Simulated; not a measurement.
# AlPH (doublet): one geometry, many settings at distance Al1–H3 = 4.306 Å

Aim: run AlPH (doublet) at one geometry under a spread of methods and options, and see what each costs and gives.

Method: the settings change from run to run; program: unnamed code, Gaussian basis.

18 further runs of the same task are left out: 1 for a known fault of the program, 15 that didn't finish, 2 set aside as unsound or not needed.

**1. The geometry**

The geometry derives from a PBE0/def2-TZVP stationary point (not a proven minimum). One bond is set to the value named and the two fragments are kept rigid.

3 atoms, charge 0, spin multiplicity 2.

Atoms are counted from 1 here; the program's logs count them from 0.

Bond lengths: Al1–P2 2.144 Å.

**2. HF/cc-pVDZ**

Input file in.yaml:

```yaml
crystal:
  periodic: [false, false, false]
  atoms:
    - {symbol: Al, position_ang: [0.000000, 0.000000, 0.720600]}
    - {symbol: P, position_ang: [0.000000, 0.000000, 2.864800]}
    - {symbol: H, position_ang: [0.000000, 0.000000, -3.585400]}
basis:
  gaussian: {orbitals: cc-pVDZ}
magnetization: {spin_polarized: false, initial_magnetization: 1}
hamiltonian: {xc: hf}
output: {forces: true, orbitals: {seedname: orbitals}}
```

Command:

```console
$ dft run in.yaml --threads 1 --pin off --events-out ev --progress --plain --max-ram 2393MiB
```

Output:

```text
Functional definition: HF
  name "HF"
  cite "Fock, Z. Phys. 61, 126 (1930) doi:10.1007/BF01340294"
  parent pbe
  exchange = exact_x
  correlation = 0
417 factors; integrals over basis functions are off by at most 7.3e-4 eV
mean field evaluation 1: about -15862.4244 eV, gradient 1.9e1 eV
mean field evaluation 2: about -15862.4379 eV, gradient 1.9e1 eV
mean field evaluation 4: about -15864.6189 eV, gradient 6.9e0 eV
mean field evaluation 8: about -15865.0676 eV, gradient 9.0e-1 eV
mean field evaluation 16: about -15865.1336 eV, gradient 9.7e-1 eV
mean field evaluation 32: about -15862.4244 eV, gradient 1.9e1 eV
mean field evaluation 64: about -15865.2746 eV, gradient 4.6e-1 eV
mean field evaluation 96: about -15865.3100 eV, gradient 2.3e-1 eV
mean field evaluation 128: about -15865.3167 eV, gradient 1.5e-1 eV
mean field evaluation 160: about -15855.1175 eV, gradient 1.3e1 eV
mean field evaluation 192: about -15860.1322 eV, gradient 9.1e0 eV
mean field -15865.32304751 eV, -583.0398680936 hartree, gradient 2.0e-5 eV, S^2 0.750000; 6 other end points of the search recorded, 0 dependent functions left out
the calculation of the forces begins
reference -15865.32304751 eV, -583.0398680936 hartree; 15, 14 occupied and 26, 27 virtual orbitals, 417 factors
WARN: the results are in doubt because the forces break the atoms' symmetry
Total energy: -15865.32304751 eV, -583.0398680936 hartree
Atom 0 at     0.000000     0.000000     0.720600 Å, force     0.001484     0.000000    -2.104522 eV/Å
Atom 1 at     0.000000     0.000000     2.864800 Å, force    -0.000989     0.000000     2.114388 eV/Å
Atom 2 at     0.000000     0.000000    -3.585400 Å, force    -0.000495    -0.000000    -0.009866 eV/Å
Dipole moment:    -0.413617    -0.000000    -0.301783 e Å
In doubt: the forces break the atoms' symmetry
```

Run time: 0.96 s. Hardware: 1 thread of Arm Neoverse V2, shared host.

The program marks this result as in doubt; its last lines say why.

**3. BCCD on UHF/def2-SVPD**

Input file in.yaml:

```yaml
crystal:
  periodic: [false, false, false]
  atoms:
    - {symbol: Al, position_ang: [0.000000, 0.000000, 0.720600]}
    - {symbol: P, position_ang: [0.000000, 0.000000, 2.864800]}
    - {symbol: H, position_ang: [0.000000, 0.000000, -3.585400]}
basis:
  gaussian: {orbitals: def2-SVPD}
magnetization: {spin_polarized: true, initial_magnetization: 1}
correlation: {method: bccd, electrons: valence}
accuracy: high
scf: {lower_state_search: off}
```

The command is unchanged.

Output, cut to the lines that bear on the results:

```text
Functional definition: HF
  name "HF"
  cite "Fock, Z. Phys. 61, 126 (1930) doi:10.1007/BF01340294"
  parent pbe
[...]
905 factors; integrals over basis functions are off by at most 3.5e-9 eV
[...]
mean field -15861.69443540 eV, -582.9065190585 hartree, gradient 5.1e-8 eV, S^2 1.805492; 0 other end points of the search recorded, 0 dependent functions left out
10 core orbitals not correlated: weight in the atoms' cores, before any rotation towards them, 1.000 or more for the frozen orbitals, at most 0.000 for the correlated occupied ones
reference -15861.69443540 eV, -582.9065190585 hartree; 5, 4 occupied and 41, 42 virtual orbitals, 905 factors
second order -3.66537989 eV of doubles, -0.00000000 eV of singles
cycle   1  -4.14331921 eV  change   -4.8e-1 eV  update   8.3e-2
[...]
cycle  44  -4.38854852 eV  change  -4.4e-10 eV  update   1.1e-9
Total energy: -15866.08298392 eV, -583.0677952418 hartree
Checks for a lower state left out: stability, starts, cluster_reference, orbital_swaps, neighbouring_geometries, increment
```

Run time: 3.7 s. Hardware: 1 thread of Arm Neoverse V2, shared host.

From the report: ⟨S²⟩ of the determinant 1.805 (pure doublet: 0.75); correlation -4.3885 eV; largest double amplitude 0.07. The determinant is far from a pure spin state, so its energy mixes those of several spin states (harmless only where they are near-degenerate, as at dissociation).

**4. BCCD(T)/aug-cc-pVDZ**

Input file in.yaml:

```yaml
crystal:
  periodic: [false, false, false]
  atoms:
    - {symbol: Al, position_ang: [0.000000, 0.000000, 0.720600]}
    - {symbol: P, position_ang: [0.000000, 0.000000, 2.864800]}
    - {symbol: H, position_ang: [0.000000, 0.000000, -3.585400]}
basis:
  gaussian: {orbitals: aug-cc-pVDZ}
magnetization: {spin_polarized: false, initial_magnetization: 1}
hamiltonian: {xc: {name: r2SCAN}}
correlation: {method: bccd_t, electrons: outside_noble_gas}
scf: {lower_state_search: off}
```

Launched as before.

Output, cut to the lines that bear on the results:

```text
Functional definition: r2SCAN
  name "r2SCAN"
  cite "Furness, Kaplan, Ning, Perdew & Sun, J. Phys. Chem. Lett. 11, 8208 (2020) doi:10.1021/acs.jpclett.0c02405"
  cite "Furness, Kaplan, Ning, Perdew & Sun, J. Phys. Chem. Lett. 11, 9248 (2020) doi:10.1021/acs.jpclett.0c03077"
  parent r2scan
[...]
636 factors; integrals over basis functions are off by at most 5.5e-4 eV
[...]
mean field -15894.53880859 eV, -584.1135275102 hartree, gradient 7.2e-6 eV, S^2 0.750000; 0 other end points of the search recorded, 0 dependent functions left out
10 core orbitals not correlated: weight in the atoms' cores, before any rotation towards them, 1.000 or more for the frozen orbitals, at most 0.000 for the correlated occupied ones
reference -15864.77610555 eV, -583.0197683476 hartree; 5, 4 occupied and 48, 49 virtual orbitals, 636 factors
second order -5.64201352 eV of doubles, -0.20227853 eV of singles
cycle   1  -5.35769211 eV  change    4.8e-1 eV  update   1.6e-1
[...]
cycle  16  -5.83138143 eV  change    7.5e-6 eV  update   5.8e-6
perturbative correction -0.50159564 eV, -0.0184332997 hartree
Total energy: -15871.10908263 eV, -583.2525009624 hartree
Checks for a lower state left out: stability, starts, cluster_reference, orbital_swaps, neighbouring_geometries, increment
```

Wall time 5.5 s (1 thread of Arm Neoverse V2, shared host).

From the report: correlation -6.3330 eV; largest double amplitude 0.16.

**5. CCSDT(Q) on ROHF/def2-SVP**

Input file in.yaml:

```yaml
crystal:
  periodic: [false, false, false]
  atoms:
    - {symbol: Al, position_ang: [0.000000, 0.000000, 0.720600]}
    - {symbol: P, position_ang: [0.000000, 0.000000, 2.864800]}
    - {symbol: H, position_ang: [0.000000, 0.000000, -3.585400]}
basis:
  gaussian: {orbitals: def2-SVP}
magnetization: {spin_polarized: false, initial_magnetization: 1}
hamiltonian: {pseudopotentials: {relativity: none}}
correlation: {method: ccsdt_q, electrons: valence}
accuracy: high
```

Same command.

Output, cut to the lines that bear on the results:

```text
Functional definition: HF
  name "HF"
  cite "Fock, Z. Phys. 61, 126 (1930) doi:10.1007/BF01340294"
  parent pbe
[...]
643 factors; integrals over basis functions are off by at most 3.8e-9 eV
[...]
mean field -15860.08978300 eV, -582.8475491704 hartree, gradient 1.5e-8 eV, S^2 0.750000; 15 other end points of the search recorded, 0 dependent functions left out
[...]
determinant -15860.08978300 eV, -582.8475491704 hartree, with singles and doubles -15864.99190063 eV, -583.0276986706 hartree
determinant -15860.01025410 eV, -582.8446265373 hartree, with singles and doubles -15864.49195576 eV, -583.0093260352 hartree
determinant -15859.81749359 eV, -582.8375427191 hartree, with singles and doubles -15865.15481566 eV, -583.0336856873 hartree
determinant -15857.90507119 eV, -582.7672624920 hartree, with singles and doubles -15864.71433238 eV, -583.0174982253 hartree
[...]
determinant -15857.90507119 eV, -582.7672624920 hartree, with singles and doubles -15865.27552606 eV, -583.0381217127 hartree
determinant -15857.90507119 eV, -582.7672624920 hartree, with singles and doubles -15865.82621988 eV, -583.0583593374 hartree
[...]
unrestricted determinant -15861.84625922 eV, -582.9120984807 hartree, S^2 1.9899
10 core orbitals not correlated: weight in the atoms' cores, before any rotation towards them, 1.000 or more for the frozen orbitals, at most 0.000 for the correlated occupied ones
reference -15857.90507119 eV, -582.7672624920 hartree; 5, 4 occupied and 26, 27 virtual orbitals, 643 factors
second order -5.66790677 eV of doubles, -0.05381852 eV of singles
cycle   1  -7.92114820 eV  change    5.0e-7 eV  update   6.2e-2
[...]
cycle  80  -8.21481258 eV  change   4.0e-10 eV  update  3.9e-10
perturbative correction -0.03447045 eV, -0.0012667657 hartree
WARN: these amplitudes may be one of several solutions (largest doubles amplitude 0.21, level shift 6.32 eV)
Total energy: -15866.15435422 eV, -583.0704180520 hartree
```

Run time: 27 s. Hardware: 1 thread of Arm Neoverse V2, shared host.

From the report: correlation -8.2493 eV; T1 0.295; largest double amplitude 0.21. The report flags that the cluster equations may have other roots.

**6. The runs in one table**

 † marks a result that the program doubts.

| level | correlated | functions | energy (eV) | time |
| --- | --- | --- | --- | --- |
| HF/cc-pVDZ † |  | 41 | -15865.3230 | 0.96 s |
| BCCD on UHF/def2-SVPD | valence | 56 | -15866.0830 | 3.7 s |
| BCCD(T)/aug-cc-pVDZ (on r2SCAN orbitals) | outside noble gas | 63 | -15871.1091 | 5.5 s |
| CCSDT(Q) on ROHF/def2-SVP † | valence | 41 | -15866.1544 | 27 s |

**7. Outcome**

| quantity | value |
| --- | --- |
| runs | 4 |
| quickest | HF/cc-pVDZ †, 0.96 s |
| slowest | CCSDT(Q) on ROHF/def2-SVP †, 27 s |

**Reading.** Total energies in different bases, with other cores or another treatment of relativity can't be set against each other. CCSDT(Q) on ROHF/def2-SVP † took 28 times as long as HF/cc-pVDZ †; the jobs differ in more than the method.
